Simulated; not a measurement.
Given:

CaB$_{6}$:
```
CaB6
1.0
    4.12724     0.00000     0.00000
    0.00000     4.12724     0.00000
    0.00000     0.00000     4.12724
Ca B
1 6
Direct
  0.00000   0.00000   0.00000
  0.20161   0.50000   0.50000
  0.79839   0.50000   0.50000
  0.50000   0.20161   0.50000
  0.50000   0.79839   0.50000
  0.50000   0.50000   0.20161
  0.50000   0.50000   0.79839
```

This is the PBEsol-relaxed structure.

Task: All from the unnamed program at the PBEsol level (PAW), unless another level is named. Predict the electronic character.

Result: no gap, with almost no states at the Fermi level (zero-gap or semimetallic).

Task: And the HSE06 gap on the PBEsol cell?

Result: 0.34 eV (a hybrid on a coarse mesh can open a false gap in a semimetal).

Task: Predict the formation energy from the elements (no fitted shifts).

Result: -0.39 eV/atom.

Space group Pm-3m. Symmetry was held in the PBEsol relaxation; of distortions, only those at the zone centre were tested. The measured gap is 1.00 eV (temperature not stated; as given in Zhigang Wu, D. J. Singh, R. E. Cohen, Physical Review B (2004), arXiv:cond-mat/0401246), which this level misses. The references are the lowest solids computed at this level, not always the standard phases.

Potentials: the later of the program's two PAW sets.
